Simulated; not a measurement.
# BH4O (doublet): one geometry, many settings at distance O1–H3 along a hydrogen transfer = 0.960 Å

What do other methods and options give for BH4O (doublet) at this geometry, and how long do they take?

Computed with an electronic-structure code, Gaussian basis. Level: the settings change from run to run.

6 further runs of the same task are left out: 1 for a mislabelled method, 4 that didn't finish, 1 set aside as unsound or not needed.

## 1. What is computed

The geometry derives from fragments relaxed apart (PBE0/def2-TZVP) and kept rigid, so it is no stationary point. A hydrogen atom is moved between rigid fragments.

6 atoms, charge 0, spin multiplicity 2.

Atoms are counted from 1 here; the program's logs count them from 0.

Bond lengths: O1–H2 0.960 Å, O1–H3 0.960 Å, B4–H5 1.191 Å, B4–H6 1.191 Å. Angles: H2–O1–H3 105.1°, H5–B4–H6 129.4°.

Geometry (Å):

```xyz
6
charge 0, multiplicity 2
O    -1.1998   -0.0303    0.0000
H    -1.4491    0.8963    0.0000
H    -0.2402   -0.0303    0.0000
B     1.5492   -0.0303    0.0000
H     2.0583   -0.0303    1.0770
H     2.0583   -0.0303   -1.0770
```

## 2. BCCD(T) on ROHF/6-31G

Contents of in.yaml:

```yaml
crystal:
  periodic: [false, false, false]
  atoms:
    - {symbol: O, position_ang: [-1.199760, -0.030281, 0.000000]}
    - {symbol: H, position_ang: [-1.449069, 0.896295, 0.000000]}
    - {symbol: H, position_ang: [-0.240231, -0.030281, 0.000000]}
    - {symbol: B, position_ang: [1.549240, -0.030281, 0.000000]}
    - {symbol: H, position_ang: [2.058314, -0.030281, 1.077008]}
    - {symbol: H, position_ang: [2.058313, -0.030281, -1.077009]}
basis:
  gaussian: {orbitals: 6-31G}
magnetization: {spin_polarized: false, initial_magnetization: 1}
correlation: {method: bccd_t, electrons: outside_noble_gas}
```

Command:

```bash
> dft run in.yaml --threads 1 --pin off --events-out ev --progress --plain --max-ram 2393MiB
```

Log, cut to the lines that bear on the results:

```text
Functional definition: HF
  name "HF"
  cite "Fock, Z. Phys. 61, 126 (1930) doi:10.1007/BF01340294"
  parent pbe
[...]
329 factors; integrals over basis functions are off by at most 3.0e-4 eV
[...]
mean field -2767.67580944 eV, -101.7102099988 hartree, gradient 2.0e-6 eV, S^2 0.750000; 4 other end points of the search recorded, 0 dependent functions left out
determinant -2767.67580944 eV, -101.7102099988 hartree, with singles and doubles -2772.92279031 eV, -101.9030329892 hartree
determinant -2766.19915410 eV, -101.6559439162 hartree, with singles and doubles -2771.68585435 eV, -101.8575764311 hartree
2 core orbitals not correlated: weight in the atoms' cores, before any rotation towards them, 1.000 or more for the frozen orbitals, at most 0.000 for the correlated occupied ones
reference -2767.67580944 eV, -101.7102099988 hartree; 7, 6 occupied and 17, 18 virtual orbitals, 329 factors
second order -4.66336084 eV of doubles, -0.02305822 eV of singles
cycle   1  -5.24252013 eV  change    4.5e-3 eV  update   4.6e-3
[...]
cycle   7  -5.24074732 eV  change    6.9e-6 eV  update   1.6e-5
perturbative correction -0.06054133 eV, -0.0022248530 hartree
Total energy: -2772.97709809 eV, -101.9050287633 hartree
```

Wall time 0.72 s (1 thread of Arm Neoverse V2, shared host).

From the report: correlation -5.3013 eV; largest double amplitude 0.04.

## 3. CCSDT(Q) on UHF/STO-3G

Edit in.yaml of step 2 so:

```diff
@@ -10,4 +10,6 @@
 basis:
-  gaussian: {orbitals: 6-31G}
-magnetization: {spin_polarized: false, initial_magnetization: 1}
-correlation: {method: bccd_t, electrons: outside_noble_gas}
+  gaussian: {orbitals: STO-3G}
+magnetization: {spin_polarized: true, initial_magnetization: 1}
+correlation: {method: ccsdt_q, electrons: outside_noble_gas}
+accuracy: high
+output: {forces: true}
```

Launched as before.

Log, cut to the lines that bear on the results:

```text
Functional definition: HF
  name "HF"
  cite "Fock, Z. Phys. 61, 126 (1930) doi:10.1007/BF01340294"
  parent pbe
[...]
222 factors; integrals over basis functions are off by at most 4.2e-8 eV
[...]
mean field -2731.01787931 eV, -100.3630559144 hartree, gradient 1.9e-8 eV, S^2 0.757084; 2 other end points of the search recorded, 0 dependent functions left out
determinant -2731.01787931 eV, -100.3630559144 hartree, with singles and doubles -2733.40678823 eV, -100.4508466977 hartree
determinant -2729.36337757 eV, -100.3022540968 hartree, with singles and doubles -2731.95730094 eV, -100.3975790223 hartree
2 core orbitals not correlated: weight in the atoms' cores, before any rotation towards them, 1.000 or more for the frozen orbitals, at most 0.000 for the correlated occupied ones
reference -2731.01787931 eV, -100.3630559144 hartree; 7, 6 occupied and 5, 6 virtual orbitals, 222 factors
second order -1.65792382 eV of doubles, -0.00000000 eV of singles
cycle   1  -2.12839073 eV  change   -4.7e-1 eV  update   5.2e-2
[...]
cycle  33  -2.40607192 eV  change  -2.5e-10 eV  update   1.3e-9
perturbative correction -0.00045002 eV, -0.0000165380 hartree
[...]
Total energy: -2733.42440126 eV, -100.4514939645 hartree
Atom 0 at    -1.199760    -0.030281     0.000000 Å, force    -4.382267    -4.355366    -0.000000 eV/Å
Atom 1 at    -1.449069     0.896295     0.000000 Å, force    -0.213814     3.651364     0.000000 eV/Å
Atom 2 at    -0.240231    -0.030281     0.000000 Å, force     3.782964     0.667699    -0.000000 eV/Å
Atom 3 at     1.549240    -0.030281     0.000000 Å, force     0.503187     0.091837    -0.000000 eV/Å
Atom 4 at     2.058314    -0.030281     1.077008 Å, force     0.154965    -0.027767    -0.300966 eV/Å
Atom 5 at     2.058313    -0.030281    -1.077009 Å, force     0.154965    -0.027767     0.300966 eV/Å
Dipole moment:     0.263811     0.243528     0.000000 e Å
```

Wall time 7 s (1 thread of Arm Neoverse V2, shared host).

From the report: ⟨S²⟩ of the determinant 0.757 (pure doublet: 0.75); correlation -2.4065 eV; T1 0.007; largest double amplitude 0.06.

## 4. CCSD on ROHF/def2-mTZVP

Edit in.yaml of step 3 so:

```diff
@@ -10,5 +10,5 @@
 basis:
-  gaussian: {orbitals: STO-3G}
-magnetization: {spin_polarized: true, initial_magnetization: 1}
-correlation: {method: ccsdt_q, electrons: outside_noble_gas}
+  gaussian: {orbitals: def2-mTZVP}
+magnetization: {spin_polarized: false, initial_magnetization: 1}
+correlation: {method: ccsd, electrons: outside_noble_gas}
 accuracy: high
```

Same command.

Log, cut to the lines that bear on the results:

```text
Functional definition: HF
  name "HF"
  cite "Fock, Z. Phys. 61, 126 (1930) doi:10.1007/BF01340294"
  parent pbe
[...]
1044 factors; integrals over basis functions are off by at most 3.8e-9 eV
[...]
mean field -2769.87504201 eV, -101.7910303050 hartree, gradient 1.9e-8 eV, S^2 0.750000; 4 other end points of the search recorded, 0 dependent functions left out
determinant -2769.87504201 eV, -101.7910303050 hartree, with singles and doubles -2777.93126737 eV, -102.0870911264 hartree
determinant -2768.35309607 eV, -101.7350998235 hartree, with singles and doubles -2776.64970954 eV, -102.0399947450 hartree
2 core orbitals not correlated: weight in the atoms' cores, before any rotation towards them, 1.000 or more for the frozen orbitals, at most 0.000 for the correlated occupied ones
reference -2769.87504201 eV, -101.7910303050 hartree; 7, 6 occupied and 46, 47 virtual orbitals, 1044 factors
second order -7.43451608 eV of doubles, -0.03217731 eV of singles
cycle   1  -8.04038782 eV  change   -2.1e-1 eV  update   2.1e-2
[...]
cycle  27  -8.06416834 eV  change  -5.4e-10 eV  update  7.3e-10
[...]
Total energy: -2777.93921035 eV, -102.0873830255 hartree
Atom 0 at    -1.199760    -0.030281     0.000000 Å, force    -1.687417    -0.522579     0.000000 eV/Å
Atom 1 at    -1.449069     0.896295     0.000000 Å, force    -0.127328     0.475260    -0.000000 eV/Å
Atom 2 at    -0.240231    -0.030281     0.000000 Å, force     0.739809     0.071442    -0.000000 eV/Å
Atom 3 at     1.549240    -0.030281     0.000000 Å, force     1.217272    -0.020724     0.000000 eV/Å
Atom 4 at     2.058314    -0.030281     1.077008 Å, force    -0.071168    -0.001699    -0.153593 eV/Å
Atom 5 at     2.058313    -0.030281    -1.077009 Å, force    -0.071168    -0.001699     0.153593 eV/Å
Dipole moment:     0.406092     0.298206     0.000000 e Å
```

Wall time 17 s (1 thread of Arm Neoverse V2, shared host); peak memory 0.36 GiB.

From the report: correlation -8.0642 eV; T1 0.015; largest double amplitude 0.03.

## 5. HF/cc-pVDZ

Edit in.yaml of step 4 so:

```diff
@@ -10,6 +10,5 @@
 basis:
-  gaussian: {orbitals: def2-mTZVP}
+  gaussian: {orbitals: cc-pVDZ}
 magnetization: {spin_polarized: false, initial_magnetization: 1}
-correlation: {method: ccsd, electrons: outside_noble_gas}
-accuracy: high
-output: {forces: true}
+hamiltonian: {xc: hf}
+output: {forces: true, orbitals: {seedname: orbitals}}
```

Same command.

Log, cut to the lines that bear on the results:

```text
Functional definition: HF
  name "HF"
  cite "Fock, Z. Phys. 61, 126 (1930) doi:10.1007/BF01340294"
  parent pbe
[...]
433 factors; integrals over basis functions are off by at most 1.4e-3 eV
[...]
mean field -2769.17117030 eV, -101.7651634968 hartree, gradient 1.7e-5 eV, S^2 0.750000; 0 other end points of the search recorded, 0 dependent functions left out
[...]
reference -2769.17117030 eV, -101.7651634968 hartree; 9, 8 occupied and 39, 40 virtual orbitals, 433 factors
Total energy: -2769.17117030 eV, -101.7651634968 hartree
Atom 0 at    -1.199760    -0.030281     0.000000 Å, force    -0.718314     0.650001     0.000000 eV/Å
Atom 1 at    -1.449069     0.896295     0.000000 Å, force     0.226613    -0.686460    -0.000000 eV/Å
Atom 2 at    -0.240231    -0.030281     0.000000 Å, force    -0.825785     0.021123    -0.000000 eV/Å
Atom 3 at     1.549240    -0.030281     0.000000 Å, force     1.206428     0.061675     0.000000 eV/Å
Atom 4 at     2.058314    -0.030281     1.077008 Å, force     0.055529    -0.023170     0.020313 eV/Å
Atom 5 at     2.058313    -0.030281    -1.077009 Å, force     0.055529    -0.023170    -0.020313 eV/Å
Dipole moment:     0.382805     0.316722    -0.000000 e Å
```

Wall time 0.36 s (1 thread of Arm Neoverse V2, shared host).

## 6. MP2 on UHF/STO-3G

Edit in.yaml of step 5 so:

```diff
@@ -10,5 +10,6 @@
 basis:
-  gaussian: {orbitals: cc-pVDZ}
-magnetization: {spin_polarized: false, initial_magnetization: 1}
-hamiltonian: {xc: hf}
-output: {forces: true, orbitals: {seedname: orbitals}}
+  gaussian: {orbitals: STO-3G}
+magnetization: {spin_polarized: true, initial_magnetization: 1}
+correlation: {method: mp2, electrons: valence}
+scf: {lower_state_search: off}
+output: {forces: true}
```

Launched as before.

Log, cut to the lines that bear on the results:

```text
Functional definition: HF
  name "HF"
  cite "Fock, Z. Phys. 61, 126 (1930) doi:10.1007/BF01340294"
  parent pbe
[...]
181 factors; integrals over basis functions are off by at most 3.1e-5 eV
[...]
mean field -2731.01774657 eV, -100.3630510360 hartree, gradient 1.5e-6 eV, S^2 0.757084; 0 other end points of the search recorded, 0 dependent functions left out
2 core orbitals not correlated: weight in the atoms' cores, before any rotation towards them, 1.000 or more for the frozen orbitals, at most 0.000 for the correlated occupied ones
reference -2731.01774657 eV, -100.3630510360 hartree; 7, 6 occupied and 5, 6 virtual orbitals, 181 factors
second order -1.65792234 eV of doubles, -0.00000000 eV of singles
[...]
Total energy: -2732.67566890 eV, -100.4239785580 hartree
Atom 0 at    -1.199760    -0.030281     0.000000 Å, force    -3.917553    -3.731519     0.000000 eV/Å
Atom 1 at    -1.449069     0.896295     0.000000 Å, force    -0.069867     3.038417    -0.000000 eV/Å
Atom 2 at    -0.240231    -0.030281     0.000000 Å, force     3.145656     0.661551    -0.000000 eV/Å
Atom 3 at     1.549240    -0.030281     0.000000 Å, force     0.845074     0.088010     0.000000 eV/Å
Atom 4 at     2.058314    -0.030281     1.077008 Å, force    -0.001655    -0.028229    -0.636983 eV/Å
Atom 5 at     2.058313    -0.030281    -1.077009 Å, force    -0.001655    -0.028229     0.636983 eV/Å
Dipole moment:     0.276103     0.249179    -0.000000 e Å
Checks for a lower state left out: starts, cluster_reference, orbital_swaps, neighbouring_geometries, increment
```

Run time: 0.12 s. Hardware: 1 thread of Arm Neoverse V2, shared host.

From the report: ⟨S²⟩ of the determinant 0.757 (pure doublet: 0.75).

## 7. CISD/def2-SVPD

Edit in.yaml of step 6 so:

```diff
@@ -10,6 +10,4 @@
 basis:
-  gaussian: {orbitals: STO-3G}
-magnetization: {spin_polarized: true, initial_magnetization: 1}
-correlation: {method: mp2, electrons: valence}
-scf: {lower_state_search: off}
-output: {forces: true}
+  gaussian: {orbitals: def2-SVPD}
+magnetization: {spin_polarized: false, initial_magnetization: 1}
+correlation: {active_space: {ras: {orbitals: [6, 1, 66], electrons: 13, max_holes: 2, max_particles: 2}, fixed_orbitals: true}}
```

Launched as before.

Log:

```text
Functional definition: HF
  name "HF"
  cite "Fock, Z. Phys. 61, 126 (1930) doi:10.1007/BF01340294"
  parent pbe
  exchange = exact_x
  correlation = 0
738 factors; integrals over basis functions are off by at most 1.0e-3 eV
mean field evaluation 1: about -2764.1453 eV, gradient 3.4e1 eV
mean field evaluation 2: about -2764.1539 eV, gradient 3.4e1 eV
mean field evaluation 4: about -2767.0784 eV, gradient 2.7e0 eV
mean field evaluation 8: about -2767.1313 eV, gradient 1.2e-1 eV
mean field evaluation 16: about -2767.0022 eV, gradient 1.8e0 eV
mean field -2767.13145872 eV, -101.6902054791 hartree, gradient 1.2e-6 eV, S^2 0.750000; 3 other end points of the search recorded, 0 dependent functions left out
reference -2767.13145872 eV, -101.6902054791 hartree; 9, 8 occupied and 66, 67 virtual orbitals, 738 factors
state -2775.18565344 eV, -101.9861916757 hartree
Total energy: -2775.18565344 eV, -101.9861916757 hartree
```

It took 13 s on 1 thread of Arm Neoverse V2, shared host; peak memory 0.3 GiB.

From the report: 205,115 determinants.

## 8. CCSD(T) on UHF/cc-pVDZ

Edit in.yaml of step 7 so:

```diff
@@ -10,4 +10,5 @@
 basis:
-  gaussian: {orbitals: def2-SVPD}
-magnetization: {spin_polarized: false, initial_magnetization: 1}
-correlation: {active_space: {ras: {orbitals: [6, 1, 66], electrons: 13, max_holes: 2, max_particles: 2}, fixed_orbitals: true}}
+  gaussian: {orbitals: cc-pVDZ, point_charges: [{charge: 0.50, position_ang: [6.955, -0.890, 0.665]}]}
+magnetization: {spin_polarized: true, initial_magnetization: 1}
+correlation: {method: ccsd_t, electrons: outside_noble_gas, diis_vectors: 12}
+accuracy: high
```

The command is unchanged.

Log, cut to the lines that bear on the results:

```text
Functional definition: HF
  name "HF"
  cite "Fock, Z. Phys. 61, 126 (1930) doi:10.1007/BF01340294"
  parent pbe
[...]
1003 factors; integrals over basis functions are off by at most 3.6e-9 eV
[...]
mean field -2769.20000634 eV, -101.7662232019 hartree, gradient 2.4e-8 eV, S^2 0.756570; 4 other end points of the search recorded, 0 dependent functions left out
determinant -2769.20000634 eV, -101.7662232019 hartree, with singles and doubles -2777.46883850 eV, -102.0700971788 hartree
determinant -2767.84703062 eV, -101.7165022613 hartree, with singles and doubles -2776.25820665 eV, -102.0256072790 hartree
2 core orbitals not correlated: weight in the atoms' cores, before any rotation towards them, 1.000 or more for the frozen orbitals, at most 0.000 for the correlated occupied ones
reference -2769.20000634 eV, -101.7662232019 hartree; 7, 6 occupied and 39, 40 virtual orbitals, 1003 factors
second order -7.48314475 eV of doubles, -0.00000000 eV of singles
cycle   1  -8.26890046 eV  change   -6.8e-5 eV  update   6.0e-4
[...]
cycle  21  -8.26895021 eV  change  -5.0e-10 eV  update   1.5e-9
perturbative correction -0.13736339 eV, -0.0050480116 hartree
Total energy: -2777.60631994 eV, -102.0751495288 hartree
```

It took 5.5 s on 1 thread of Arm Neoverse V2, shared host.

From the report: ⟨S²⟩ of the determinant 0.757 (pure doublet: 0.75); correlation -8.4063 eV; T1 0.011; largest double amplitude 0.05.

## 9. BCCD on ROHF/def2-SVP

Edit in.yaml of step 8 so:

```diff
@@ -10,5 +10,7 @@
 basis:
-  gaussian: {orbitals: cc-pVDZ, point_charges: [{charge: 0.50, position_ang: [6.955, -0.890, 0.665]}]}
-magnetization: {spin_polarized: true, initial_magnetization: 1}
-correlation: {method: ccsd_t, electrons: outside_noble_gas, diis_vectors: 12}
+  gaussian: {orbitals: def2-SVP}
+magnetization: {spin_polarized: false, initial_magnetization: 1}
+correlation: {method: bccd, electrons: outside_noble_gas}
 accuracy: high
+scf: {lower_state_search: off}
+output: {forces: true}
```

Same command.

Log, cut to the lines that bear on the results:

```text
Functional definition: HF
  name "HF"
  cite "Fock, Z. Phys. 61, 126 (1930) doi:10.1007/BF01340294"
  parent pbe
[...]
1005 factors; integrals over basis functions are off by at most 3.5e-9 eV
[...]
mean field -2766.76909061 eV, -101.6768886965 hartree, gradient 2.0e-8 eV, S^2 0.750000; 0 other end points of the search recorded, 0 dependent functions left out
2 core orbitals not correlated: weight in the atoms' cores, before any rotation towards them, 1.000 or more for the frozen orbitals, at most 0.000 for the correlated occupied ones
reference -2766.76909061 eV, -101.6768886965 hartree; 7, 6 occupied and 39, 40 virtual orbitals, 1005 factors
second order -7.48389922 eV of doubles, -0.03584750 eV of singles
cycle   1  -8.01975295 eV  change   -5.0e-1 eV  update   5.9e-2
[...]
cycle  27  -8.27519965 eV  change  -1.5e-10 eV  update   1.4e-9
[...]
Total energy: -2775.04429026 eV, -101.9809966747 hartree
Atom 0 at    -1.199760    -0.030281     0.000000 Å, force    -1.507776    -0.339098    -0.000000 eV/Å
Atom 1 at    -1.449069     0.896295     0.000000 Å, force     0.110174     0.206711     0.000000 eV/Å
Atom 2 at    -0.240231    -0.030281     0.000000 Å, force     0.472550     0.104590    -0.000000 eV/Å
Atom 3 at     1.549240    -0.030281     0.000000 Å, force     0.758728     0.073275    -0.000000 eV/Å
Atom 4 at     2.058314    -0.030281     1.077008 Å, force     0.083162    -0.022739     0.208539 eV/Å
Atom 5 at     2.058313    -0.030281    -1.077009 Å, force     0.083162    -0.022739    -0.208539 eV/Å
Dipole moment:     0.365870     0.311550    -0.000000 e Å
Checks for a lower state left out: starts, cluster_reference, orbital_swaps, neighbouring_geometries, increment
```

Run time: 16 s. Hardware: 1 thread of Arm Neoverse V2, shared host; peak memory 0.39 GiB.

From the report: correlation -8.2752 eV; largest double amplitude 0.05.

## 10. All runs side by side

Where basis and cores are those of an earlier UCCSDT(Q)/cc-pVDZ run (-2777.6675 eV), and the state is the same kind, the miss against it is given.

```
                                         level         correlated  functions  energy (eV)  from UCCSDT(Q) (meV)    time
                         BCCD(T) on ROHF/6-31G  outside noble gas         26   -2772.9771                        0.72 s
                        CCSDT(Q) on UHF/STO-3G  outside noble gas         14   -2733.4244                           7 s
                       CCSD on ROHF/def2-mTZVP  outside noble gas         55   -2777.9392                          17 s
                                    HF/cc-pVDZ                            48   -2769.1712                8496.4  0.36 s
                             MP2 on UHF/STO-3G            valence         14   -2732.6757                        0.12 s
                                CISD/def2-SVPD            valence         75   -2775.1857                          13 s
CCSD(T) on UHF/cc-pVDZ (beside a point charge)  outside noble gas         48   -2777.6063                         5.5 s
                         BCCD on ROHF/def2-SVP  outside noble gas         48   -2775.0443                          16 s
```

## 11. Results

| quantity | value |
| --- | --- |
| runs | 8 |
| quickest | MP2 on UHF/STO-3G, 0.12 s |
| slowest | CCSD on ROHF/def2-mTZVP, 17 s |

Total energies in different bases, with other cores or another treatment of relativity can't be set against each other. CCSD on ROHF/def2-mTZVP took 142 times as long as MP2 on UHF/STO-3G; the jobs differ in more than the method. Hartree-Fock, CASSCF and CASCI lack dynamic correlation by design.
